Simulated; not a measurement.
# B2H2 (triplet): from Hartree-Fock to the top rungs at scale of all distances = 2.375, 6-31G, part 2 of 2

Gaussian basis; 6-31G, core rule «outside noble gas», up to 2 orbitals frozen.

## Step 11: CASSCF and NEVPT2, 4 electrons in 4 orbitals

in.yaml

```yaml
crystal:
  periodic: [false, false, false]
  atoms:
    - {symbol: B, position_ang: [0.000000, 0.000000, 1.604616]}
    - {symbol: B, position_ang: [0.000000, 0.000000, -2.159953]}
    - {symbol: H, position_ang: [0.000000, 2.488686, 2.978226]}
    - {symbol: H, position_ang: [0.000000, -2.488686, 2.978226]}
basis:
  gaussian: {orbitals: 6-31G}
magnetization: {spin_polarized: false, initial_magnetization: 2}
correlation: {method: sc_nevpt2, electrons: outside_noble_gas, active_space: {window: {electrons: 4, orbitals: 4}}}
```

The run is started by

```console
$ dft run in.yaml --threads 1 --pin off --events-out ev --progress --plain --max-ram 2393MiB
```

What it wrote, shortened:

```text
Functional definition: HF
  name "HF"
  cite "Fock, Z. Phys. 61, 126 (1930) doi:10.1007/BF01340294"
  parent pbe
[...]
316 factors; integrals over basis functions are off by at most 2.4e-4 eV
[...]
mean field -1359.61448467 eV, -49.9649107317 hartree, gradient 2.6e-6 eV, S^2 2.000000; 20 other end points of the search recorded, 0 dependent functions left out
reference -1358.48549957 eV, -49.9234212947 hartree; 7, 5 occupied and 15, 17 virtual orbitals, 316 factors
state -1361.84092680 eV, -50.0467309708 hartree
state -1361.84092680 eV, -50.0467309708 hartree; corrected -1363.14435492 eV, -50.0946310709 hartree
state -1361.54221023 eV, -50.0357533394 hartree
state -1361.54221023 eV, -50.0357533394 hartree; corrected -1362.81411976 eV, -50.0824951526 hartree
state -1361.84092680 eV, -50.0467309708 hartree; corrected -1363.14435492 eV, -50.0946310709 hartree
state -1360.16767736 eV, -49.9852401881 hartree
state -1360.16767736 eV, -49.9852401881 hartree; corrected -1362.14352213 eV, -50.0578511441 hartree
state -1361.84092680 eV, -50.0467309708 hartree; corrected -1363.14435492 eV, -50.0946310709 hartree
Total energy: -1363.14435492 eV, -50.0946310709 hartree
```

Wall time 0.87 s (1 thread of Arm Neoverse V2, shared host).

From the report: 36 determinants; active occupations 1.49, 1.00, 1.00, 0.50.

## Step 12: CASSCF and MRCISD+Q, 8 electrons in 10 orbitals

in.yaml: that of step 11 with these lines changed.

```diff
@@ -10,2 +10,2 @@
 magnetization: {spin_polarized: false, initial_magnetization: 2}
-correlation: {method: sc_nevpt2, electrons: outside_noble_gas, active_space: {window: {electrons: 4, orbitals: 4}}}
+correlation: {method: fic_mrcisd_q, electrons: outside_noble_gas, active_space: {window: {electrons: 8, orbitals: 10}, shells: [{species: B, l: s, shell: 2}, {species: B, l: p, shell: 2}, {species: H, l: s, shell: 1}]}}
```

Launched as before.

What it wrote, shortened:

```text
Functional definition: HF
  name "HF"
  cite "Fock, Z. Phys. 61, 126 (1930) doi:10.1007/BF01340294"
  parent pbe
[...]
483 factors; integrals over basis functions are off by at most 8.3e-8 eV
[...]
mean field -1359.61448461 eV, -49.9649107297 hartree, gradient 2.7e-6 eV, S^2 2.000000; 20 other end points of the search recorded, 0 dependent functions left out
reference -1359.61448461 eV, -49.9649107297 hartree; 7, 5 occupied and 15, 17 virtual orbitals, 483 factors
state -1363.78217093 eV, -50.1180703769 hartree
contracted CI cycle   1: correlation 0.00000000 eV, 0.0000000000 hartree, residual 4.40e0 eV
contracted CI cycle   2: correlation -0.49808347 eV, -0.0183042298 hartree, residual 1.01e0 eV
contracted CI cycle   3: correlation -0.52024971 eV, -0.0191188243 hartree, residual 2.14e-1 eV
contracted CI cycle   4: correlation -0.52126237 eV, -0.0191560388 hartree, residual 5.13e-2 eV
contracted CI cycle   5: correlation -0.52131300 eV, -0.0191578993 hartree, residual 1.15e-2 eV
contracted CI cycle   6: correlation -0.52131547 eV, -0.0191579900 hartree, residual 2.66e-3 eV
contracted CI cycle   7: correlation -0.52131561 eV, -0.0191579955 hartree, residual 6.15e-4 eV
state -1363.78217093 eV, -50.1180703769 hartree; corrected -1364.31127446 eV, -50.1375145729 hartree
Total energy: -1364.31127446 eV, -50.1375145729 hartree
Checks for a lower state left out: starts, orbital_swaps
```

Run time: 14 s. Hardware: 1 thread of Arm Neoverse V2, shared host; peak memory 0.51 GiB.

From the report: 11,148 determinants; active occupations 1.89, 1.89, 1.46, 1.00, 1.00, 0.48, 0.12, 0.06, 0.06, 0.06.

## Step 13: CASSCF and MRCISD+Q(relaxed), 8 electrons in 10 orbitals

in.yaml

```yaml
crystal:
  periodic: [false, false, false]
  atoms:
    - {symbol: B, position_ang: [0.000000, 0.000000, 1.604616]}
    - {symbol: B, position_ang: [0.000000, 0.000000, -2.159953]}
    - {symbol: H, position_ang: [0.000000, 2.488686, 2.978226]}
    - {symbol: H, position_ang: [0.000000, -2.488686, 2.978226]}
basis:
  gaussian: {orbitals: 6-31G}
magnetization: {spin_polarized: false, initial_magnetization: 2}
correlation: {method: fic_mrcisd_q_relaxed, electrons: outside_noble_gas, active_space: {window: {electrons: 8, orbitals: 10}, shells: [{species: B, l: s, shell: 2}, {species: B, l: p, shell: 2}, {species: H, l: s, shell: 1}]}}
```

Launched as before.

What it wrote, shortened:

```text
Functional definition: HF
  name "HF"
  cite "Fock, Z. Phys. 61, 126 (1930) doi:10.1007/BF01340294"
  parent pbe
[...]
483 factors; integrals over basis functions are off by at most 8.3e-8 eV
[...]
mean field -1359.61448461 eV, -49.9649107297 hartree, gradient 2.7e-6 eV, S^2 2.000000; 20 other end points of the search recorded, 0 dependent functions left out
reference -1359.61448461 eV, -49.9649107297 hartree; 7, 5 occupied and 15, 17 virtual orbitals, 483 factors
state -1363.78217093 eV, -50.1180703769 hartree
contracted CI cycle   1: correlation 0.00000000 eV, 0.0000000000 hartree, residual 4.40e0 eV
contracted CI cycle   2: correlation -0.49808347 eV, -0.0183042298 hartree, residual 1.08e0 eV
contracted CI cycle   3: correlation -0.52532911 eV, -0.0193054888 hartree, residual 3.04e-1 eV
contracted CI cycle   4: correlation -0.52836038 eV, -0.0194168859 hartree, residual 1.38e-1 eV
[...]
contracted CI cycle  16: correlation -0.53046931 eV, -0.0194943876 hartree, residual 1.25e-2 eV
contracted CI cycle  17: correlation -0.53047529 eV, -0.0194946075 hartree, residual 9.77e-3 eV
contracted CI cycle  18: correlation -0.53047958 eV, -0.0194947649 hartree, residual 7.46e-3 eV
contracted CI cycle  19: correlation -0.53048212 eV, -0.0194948583 hartree, residual 6.84e-3 eV
contracted CI cycle  20: correlation -0.53048398 eV, -0.0194949266 hartree, residual 6.07e-3 eV
contracted CI cycle  21: correlation -0.53048522 eV, -0.0194949722 hartree, residual 3.87e-3 eV
contracted CI cycle  22: correlation -0.53048565 eV, -0.0194949881 hartree, residual 2.49e-3 eV
contracted CI cycle  23: correlation -0.53048580 eV, -0.0194949936 hartree, residual 1.60e-3 eV
contracted CI cycle  24: correlation -0.53048586 eV, -0.0194949958 hartree, residual 9.64e-4 eV
state -1363.78217093 eV, -50.1180703769 hartree; corrected -1364.32097623 eV, -50.1378711067 hartree
Total energy: -1364.32097623 eV, -50.1378711067 hartree
Checks for a lower state left out: starts, orbital_swaps
```

Run time: 17 s. Hardware: 1 thread of Arm Neoverse V2, shared host; peak memory 0.52 GiB.

From the report: 11,148 determinants; active occupations 1.89, 1.89, 1.46, 1.00, 1.00, 0.48, 0.12, 0.06, 0.06, 0.06.

## Step 14: CASSCF and NEVPT2, 8 electrons in 10 orbitals

in.yaml

```yaml
crystal:
  periodic: [false, false, false]
  atoms:
    - {symbol: B, position_ang: [0.000000, 0.000000, 1.604616]}
    - {symbol: B, position_ang: [0.000000, 0.000000, -2.159953]}
    - {symbol: H, position_ang: [0.000000, 2.488686, 2.978226]}
    - {symbol: H, position_ang: [0.000000, -2.488686, 2.978226]}
basis:
  gaussian: {orbitals: 6-31G}
magnetization: {spin_polarized: false, initial_magnetization: 2}
correlation: {method: sc_nevpt2, electrons: outside_noble_gas, active_space: {window: {electrons: 8, orbitals: 10}, shells: [{species: B, l: s, shell: 2}, {species: B, l: p, shell: 2}, {species: H, l: s, shell: 1}]}}
```

Same command.

What it wrote, shortened:

```text
Functional definition: HF
  name "HF"
  cite "Fock, Z. Phys. 61, 126 (1930) doi:10.1007/BF01340294"
  parent pbe
[...]
483 factors; integrals over basis functions are off by at most 8.3e-8 eV
[...]
mean field -1359.61448461 eV, -49.9649107297 hartree, gradient 2.7e-6 eV, S^2 2.000000; 20 other end points of the search recorded, 0 dependent functions left out
reference -1359.61448461 eV, -49.9649107297 hartree; 7, 5 occupied and 15, 17 virtual orbitals, 483 factors
state -1363.78217093 eV, -50.1180703769 hartree
state -1363.78217093 eV, -50.1180703769 hartree; corrected -1364.10069783 eV, -50.1297760248 hartree
Total energy: -1364.10069783 eV, -50.1297760248 hartree
Checks for a lower state left out: starts, orbital_swaps
```

Run time: 12 s. Hardware: 1 thread of Arm Neoverse V2, shared host.

From the report: 11,148 determinants; active occupations 1.89, 1.89, 1.46, 1.00, 1.00, 0.48, 0.12, 0.06, 0.06, 0.06.

## Step 15: Full CI

in.yaml: that of step 14 with these lines changed.

```diff
@@ -10,2 +10,2 @@
 magnetization: {spin_polarized: false, initial_magnetization: 2}
-correlation: {method: sc_nevpt2, electrons: outside_noble_gas, active_space: {window: {electrons: 8, orbitals: 10}, shells: [{species: B, l: s, shell: 2}, {species: B, l: p, shell: 2}, {species: H, l: s, shell: 1}]}}
+correlation: {method: fci, electrons: outside_noble_gas}
```

Launched as before.

What it wrote, shortened:

```text
Functional definition: HF
  name "HF"
  cite "Fock, Z. Phys. 61, 126 (1930) doi:10.1007/BF01340294"
  parent pbe
[...]
483 factors; integrals over basis functions are off by at most 8.3e-8 eV
[...]
mean field -1359.61448461 eV, -49.9649107297 hartree, gradient 2.7e-6 eV, S^2 2.000000; 20 other end points of the search recorded, 0 dependent functions left out
[...]
determinant -1358.48549529 eV, -49.9234211374 hartree, with singles and doubles -1364.16506000 eV, -50.1321412908 hartree
determinant -1358.37337061 eV, -49.9193006315 hartree, with singles and doubles -1364.10357846 eV, -50.1298818858 hartree
determinant -1358.36121070 eV, -49.9188537628 hartree, with singles and doubles -1364.09217994 eV, -50.1294629978 hartree
determinant -1357.77199142 eV, -49.8972003536 hartree, with singles and doubles -1362.92598635 eV, -50.0866061741 hartree
determinant -1358.48549529 eV, -49.9234211374 hartree, with singles and doubles -1364.11390978 eV, -50.1302615549 hartree
determinant -1358.37337061 eV, -49.9193006315 hartree, with singles and doubles -1364.05751702 eV, -50.1281891590 hartree
determinant -1358.36121070 eV, -49.9188537628 hartree, with singles and doubles -1364.04599892 eV, -50.1277658768 hartree
unrestricted determinant -1361.66070616 eV, -50.0401079848 hartree, S^2 2.8988
2 core orbitals not correlated: weight in the atoms' cores, before any rotation towards them, 1.000 or more for the frozen orbitals, at most 0.000 for the correlated occupied ones
reference -1358.48549529 eV, -49.9234211374 hartree; 5, 3 occupied and 15, 17 virtual orbitals, 483 factors
state -1364.31615269 eV, -50.1376938448 hartree
Total energy: -1364.31615269 eV, -50.1376938448 hartree
```

It took 2.8 min on 1 thread of Arm Neoverse V2, shared host; peak memory 0.88 GiB.

From the report: 5,884,777 determinants, symmetry A1.

## Step 16: Natural occupations

Natural occupations of the FCI state about the gap (report; correlated orbitals 1 to 10): 1.888, 1.880, 1.470, 1.006, 0.982, 0.447, 0.129, 0.066, 0.055, 0.053. The count of effectively unpaired electrons, Σ n²(2 − n)², is 3.28; a single determinant of this spin has 2.

## Step 17: The ladder

The yardstick is full CI for this spin, exact in this basis with these frozen cores. Rows without a time come out of other runs: HF, MP2 and CCSD of CCSD(T), CCSDT of CCSDT(Q), CASSCF and MRCISD of the multireference runs.

Differences are taken before rounding.

```csv
method,energy from the lowest RHF (meV),from FCI (meV),time
RHF,0.0,+4701.7,
UHF,-2046.2,+2655.5,
RMP2,-2437.6,+2264.1,
UMP2,-3353.5,+1348.2,
CISD,-3871.1,+830.5,0.57 s
RCCSD,-4529.4,+172.2,
UCCSD,-4589.9,+111.8,
RCCSD(T),-4654.4,+47.2,3.7 s
UCCSD(T),-4646.7,+55.0,7.5 s
BCCD(T),-4632.2,+69.4,6 s
RCCSDT,-4685.3,+16.4,
UCCSDT,-4697.4,+4.3,
CISDTQ,-4637.8,+63.8,18 s
RCCSDT(Q),-4689.2,+12.5,9.5 s
UCCSDT(Q),-4700.8,+0.9,13 s
CASSCF pair,-2226.4,+2475.2,
NEVPT2 pair,-3529.9,+1171.8,0.87 s
CASSCF valence,-4167.7,+534.0,
NEVPT2 valence,-4486.2,+215.5,12 s
MRCISD valence,-4689.0,+12.7,
MRCISD+Q valence,-4696.8,+4.9,14 s
MRCISD+Q(relaxed) valence,-4706.5,-4.8,17 s
FCI,-4701.7,0,2.8 min
```

Among the levels timed on like hardware and quicker than the yardstick, those that no quicker one beats, quickest first: CISD (0.57 s, +830.5 meV); RCCSD(T) (3.7 s, +47.2 meV); RCCSDT(Q) (9.5 s, +12.5 meV); UCCSDT(Q) (13 s, +0.9 meV).

Not comparable, so not listed: CASSCF and MRCISD+Q, 4 electrons in 4 orbitals (they don't share determinant, frozen orbitals or solution with the rows shown, or repeat one).

The program flags RCCSD(T), BCCD(T), RCCSDT(Q) as in doubt (see the logs), so those rows may rest on another solution; read them beside their warnings.

## Step 18: Outcome

What follows sums up all 2 parts.

```
                         quantity                                                                                              value
         FCI below the RHF energy                                                                                         -4.7017 eV
                    RMP2 from FCI                                                                                        +2264.1 meV
                    UMP2 from FCI                                                                                        +1348.2 meV
                   RCCSD from FCI                                                                                         +172.2 meV
                RCCSD(T) from FCI                                                                                          +47.2 meV
                UCCSD(T) from FCI                                                                                          +55.0 meV
               RCCSDT(Q) from FCI                                                                                          +12.5 meV
               UCCSDT(Q) from FCI                                                                                           +0.9 meV
             NEVPT2 pair from FCI                                                                                        +1171.8 meV
          NEVPT2 valence from FCI                                                                                         +215.5 meV
        MRCISD+Q valence from FCI                                                                                           +4.9 meV
levels within 1 kcal/mol (43 meV)  RCCSDT, UCCSDT, RCCSDT(Q), UCCSDT(Q), MRCISD valence, MRCISD+Q valence, MRCISD+Q(relaxed) valence
                    T1 diagnostic                                                                                              0.085
   effectively unpaired electrons                                                                                               3.28
```

What this shows: RCCSD(T) lands +47.2 meV from the yardstick (1.0 % of the correlation energy). MRCISD+Q(relaxed) valence falls below full CI: the +Q correction isn't variational, and the cores differ from full CI's. The occupations show strong static correlation (3.3 unpaired electrons where one determinant has 2). Coupled cluster on one determinant still stays close here. Of the multireference levels listed MRCISD+Q(relaxed) valence comes nearest in total energy (-4.8 meV), which doesn't show that its space is the better one. These misses are within one basis, not against nature; the frozen cores of restricted and unrestricted runs differ, which can shift their rows.

UCCSDT(Q) reaches 0.9 meV from the reference in 13 s, where FCI took 2.8 min; the quickest level in the cost chart, CISD, takes 0.57 s and misses by 830.5 meV.
